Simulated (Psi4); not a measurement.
# C2H6O (ethanol): CCSD(T)/cc-pVDZ

What is the vertical ionisation energy of C2H6O (ethanol) at CCSD(T)/cc-pVDZ? 

The results are computed with Psi4 1.11.

1 further run of the same task is left out (set aside as unsound or not needed).

**What is known from experiment.**

The OH-stretch overtones were measured at 298 K on vapour in nitrogen at 654 torr, by broadband cavity-enhanced absorption at 1 nm resolution. The fifth overtone (6←0) has two bands, centred at 512.49 and 516.80 nm, and the sixth (7←0) has two at 450.88 and 454.84 nm [3]. The pairs may reflect the trans and gauche conformers. Anharmonicity places these levels roughly 15 to 20 % below the same multiples of the harmonic OH frequency.

In the binding-energy spectrum from electron momentum spectroscopy, the first ionisation band of the gas lies at 10.7 eV and is assigned to the highest occupied orbitals of both conformers [4]. At a resolution of about 1.2 eV it is a value for the conformer mixture, and cannot test the small difference between the two forms.

The lower modes come from ices, so they include a matrix shift of either sign. For ethanol diluted in CO ice at 15 K, infrared transmission gives the CC stretch at 884.7 cm⁻¹, the CH₃ rock at 1084.8 cm⁻¹ and a CH₃ symmetric deformation peak at 1372.1 cm⁻¹ [1].

A band at 1030 cm⁻¹, seen by reflection–absorption infrared spectroscopy at 10 K, is assigned to ν₁₁ of CH₃CH₂¹⁸OH formed in an ice of C₂H₂, ¹⁸O₂ and H [2]. It should be compared only with a calculation for the ¹⁸O species.

Most doubtful is a second peak in CO ice, at 1396.2 cm⁻¹, also tabulated as CH₃ symmetric deformation [1]; CH₂ wagging falls in the same region and may contribute.

Sources

[1] "Infrared spectra of complex organic molecules in astronomically relevant ice matrices. I. Acetaldehyde, ethanol, and dimethyl ether" (2017, arXiv:1712.04796)
[2] "Formation of complex molecules in translucent clouds: Acetaldehyde, vinyl alcohol, ketene, and ethanol via nonenergetic processing of C2H2 ice" (2020, arXiv:2002.06971)
[3] "Absorption cross-sections for the 5th and 6th vibrational overtones in a series of short chained alcohols using incoherent broadband cavity enhanced-absorption spectroscopy (IBBCEAS)" (2024, arXiv:2411.12695)
[4] "Hyperconjugative Effect on the Electronic Wavefunctions of Ethanol" (2008, arXiv:0808.4072)

The runs below aren't set against these values.

### Step 1. The system as given

C2H6O has 9 atoms, charge 0, and is taken as a singlet. As SMILES, `CCO`. The coordinates come from a PBE0-D4/def2-TZVP relaxation. This is one conformer, not always the lowest.

Bond lengths: C1–C2 1.513 Å, C2–O3 1.413 Å, C1–H4 1.093 Å, C1–H5 1.092 Å, C1–H6 1.095 Å, C2–H7 1.093 Å, C2–H8 1.099 Å, O3–H9 0.961 Å. Some angles: C1–C2–O3 112.9°, C1–C2–H7 110.3°, C1–C2–H8 110.2°, O3–C2–H7 105.5°, O3–C2–H8 110.8°, C2–C1–H4 110.8°, C2–C1–H5 110.6°, C2–C1–H6 111.1°, C2–O3–H9 108.2°, H7–C2–H8 107.0°.

### Step 2. The energy at CCSD(T)/cc-pVDZ

job.dat

```
memory 1600 mb

molecule {
  C     -0.536400     0.571600    -0.468400
  C      0.307400    -0.600000    -0.015300
  O      1.205500    -0.261400     1.021600
  H     -1.182000     0.285400    -1.302900
  H      0.097600     1.400900    -0.789000
  H     -1.181600     0.928100     0.340800
  H      0.932300    -0.956600    -0.837500
  H     -0.337800    -1.437600     0.285600
  H      0.695000     0.069600     1.765000
  symmetry c1
  no_reorient
  no_com
}

set basis cc-pVDZ
set reference rhf
set puream true
set e_convergence 1e-09
set d_convergence 1e-08
set scf_type pk
set num_frozen_docc 3

E, wfn = energy("ccsd(t)", return_wfn=True)
```

Started as:

```bash
$ psi4 -i job.dat -o job.out -n 1
```

job.out, shortened:

```text
[...]
  Running in c1 symmetry.
[...]
  Nuclear repulsion =   81.967640095839926
[...]
  Multiplicity = 1
[...]
  Nalpha       = 13
  Nbeta        = 13
[...]
    Number of basis functions: 72
[...]
   @RHF iter   1:  -153.99133955648270   -5.71895e-01   5.89444e-03 ADIIS/DIIS
[...]
   @RHF iter  11:  -154.09234003256230   -7.58860e-12   8.53226e-09 DIIS
[...]
    Orbital Energies [Eh]
    ---------------------
    Doubly Occupied:
       1A    -20.548219     2A    -11.275278     3A    -11.223906
       4A     -1.354740     5A     -1.011848     6A     -0.845141
       7A     -0.681522     8A     -0.619595     9A     -0.605577
      10A     -0.540558    11A     -0.522003    12A     -0.476196
      13A     -0.435874
[...]
  @RHF Final Energy:  -154.09234003256230
   => Energetics <=
    Nuclear Repulsion Energy =             81.9676400958399256
    One-Electron Energy =                -371.8390397832465055
    Two-Electron Energy =                 135.7790596548442466
    Total Energy =                       -154.0923400325623049
[...]
 Multipole Moments:
 ------------------------------------------------------------------------------------
     Multipole            Electronic (a.u.)      Nuclear  (a.u.)        Total (a.u.)
 ------------------------------------------------------------------------------------
 L = 1.  Multiply by 2.5417464519 to convert [e a0] to [Debye]
 Dipole X            :        -14.4647152           13.7827175           -0.6819977
 Dipole Y            :          3.8132969           -3.7261620            0.0871349
 Dipole Z            :         -8.9400626            8.9433179            0.0032553
 Magnitude           :                                                    0.6875492
[...]
      * MP2 total energy                      = -154.573141771270514
[...]
      * CCSD total energy                     = -154.610878927616028
[...]
      * CCSD(T) total energy                  = -154.623460741475100
[...]
```

Wall time 14 s (1 thread of Intel Xeon Platinum 8559C (Emerald Rapids), shared host); peak memory 0.41 GiB.

### Step 3. The doublet cation

job.dat

```
memory 1600 MB

molecule molecule1 {
  1 2
  C
  C 1 r2
  O 2 r3 1 a3
  H 1 r4 2 a4 3 d4
  H 1 r5 4 a5 2 d5
  H 1 r6 5 a6 4 d6
  H 2 r7 3 a7 1 d7
  H 2 r8 7 a8 3 d8
  H 3 r9 2 a9 7 d9

  r2 = 1.513256
  r3 = 1.412938
  a3 = 112.86893
  r4 = 1.093206
  a4 = 110.80383
  d4 = 177.17541
  r5 = 1.092007
  a5 = 108.51623
  d5 = 121.63516
  r6 = 1.094614
  a6 = 108.17471
  d6 = -116.39686
  r7 = 1.092555
  a7 = 105.48159
  d7 = 120.45205
  r8 = 1.099271
  a8 = 107.03765
  d8 = -118.02958
  r9 = 0.960633
  a9 = 108.22183
  d9 = 179.28791
  units angstrom
  symmetry c1
  no_reorient
  no_com
}

set globals {
  basis           cc-pVDZ
  reference       uhf
  puream          true
  e_convergence   1e-09
  d_convergence   1e-08
  scf_type        pk
  num_frozen_docc 3
  maxiter         100
}

energy_value, wavefunction = energy("ccsd(t)", return_wfn=True)
```

Started as:

```bash
$ psi4 job.dat job.out -n 1
```

job.out, shortened:

```text
[...]
  Running in c1 symmetry.
[...]
  Nuclear repulsion =   81.967654430187366
[...]
  Multiplicity = 2
[...]
  Nalpha       = 13
  Nbeta        = 12
[...]
    Number of basis functions: 72
[...]
   @UHF iter   1:  -153.60604576239632   -1.86600e-01   4.82405e-03 ADIIS/DIIS
[...]
   @UHF iter  21:  -153.74742042616336   -3.29692e-12   8.97698e-09 DIIS
[...]
   @S^2 Observed:                7.607807507E-01
[...]
    Orbital Energies [Eh]
    ---------------------
    Alpha Occupied:
       1A    -21.046317     2A    -11.548284     3A    -11.450614
       4A     -1.831842     5A     -1.290378     6A     -1.154843
       7A     -1.074390     8A     -1.036563     9A     -0.962527
      10A     -0.842594    11A     -0.775999    12A     -0.752876
      13A     -0.726620
    Alpha Virtual:
      14A     -0.073782    15A      0.004431    16A      0.042105
      17A      0.042645    18A      0.079445    19A      0.093590
      20A      0.104782    21A      0.173774    22A      0.371765
      23A      0.388774    24A      0.409325    25A      0.453632
[...]
  @UHF Final Energy:  -153.74742042616336
   => Energetics <=
    Nuclear Repulsion Energy =             81.9676544301873662
    One-Electron Energy =                -363.7821085295407784
    Two-Electron Energy =                 128.0670336731900250
    Total Energy =                       -153.7474204261633588
  UHF NO Occupations:
  HONO-2 :   11  A 1.9980998
  HONO-1 :   12  A 1.9980152
[...]
 Multipole Moments:
 ------------------------------------------------------------------------------------
     Multipole            Electronic (a.u.)      Nuclear  (a.u.)        Total (a.u.)
 ------------------------------------------------------------------------------------
 L = 1.  Multiply by 2.5417464519 to convert [e a0] to [Debye]
 Dipole X            :          0.0350451            0.5960954            0.6311406
 Dipole Y            :         -2.2943257            1.9696436           -0.3246820
 Dipole Z            :          2.9744637           -2.6926061            0.2818576
 Magnitude           :                                                    0.7636757
[...]
      * MP2 total energy                      = -154.181576760863379
[...]
      * CCSD total energy                     = -154.232094752971619
[...]
      * CCSD(T) total energy                     = -154.244899616695591
[...]
```

Wall time 46 s (1 thread of Intel Xeon Platinum 8559C (Emerald Rapids), shared host); peak memory 0.42 GiB.

### Step 4. What came out

At CCSD(T)/cc-pVDZ, 3 core orbitals frozen:

| quantity | value |
| --- | --- |
| singlet C2H6O: total energy | -154.62346 Eh |
| singlet C2H6O: HOMO energy (Hartree–Fock orbitals) | -11.86 eV |
| singlet C2H6O: LUMO energy (Hartree–Fock orbitals) | 4.88 eV |
| singlet C2H6O: HOMO–LUMO gap (Hartree–Fock orbitals) | 16.74 eV |
| singlet C2H6O: correlation energy (3 core orbitals frozen) | -531.1 mEh |
| singlet C2H6O: (T) correction | -12.58 mEh |
| singlet C2H6O: T1 diagnostic | 0.008 |
| doublet cation: total energy | -154.24490 Eh |
| doublet cation: HOMO energy (Hartree–Fock orbitals) (highest over α and β) | -19.71 eV |
| doublet cation: LUMO energy (Hartree–Fock orbitals) (lowest over α and β) | -6.84 eV |
| doublet cation: correlation energy (3 core orbitals frozen) | -497.5 mEh |
| doublet cation: (T) correction | -12.80 mEh |
| doublet cation: ⟨S²⟩ of the reference determinant | 0.761 |
| doublet cation: T1 diagnostic | 0.047 |
| vertical ionisation energy (to the doublet cation) | 10.301 eV |

**Reading.** Removing an electron at fixed nuclei costs 10.30 eV (238 kcal/mol). The triples (singlet C2H6O) make up 2.4 % of the correlation energy. The T1 diagnostic (doublet cation) of 0.047 is above the customary mark for such species, so a single reference may not serve. The triples (doublet cation) make up 2.6 % of the correlation energy.
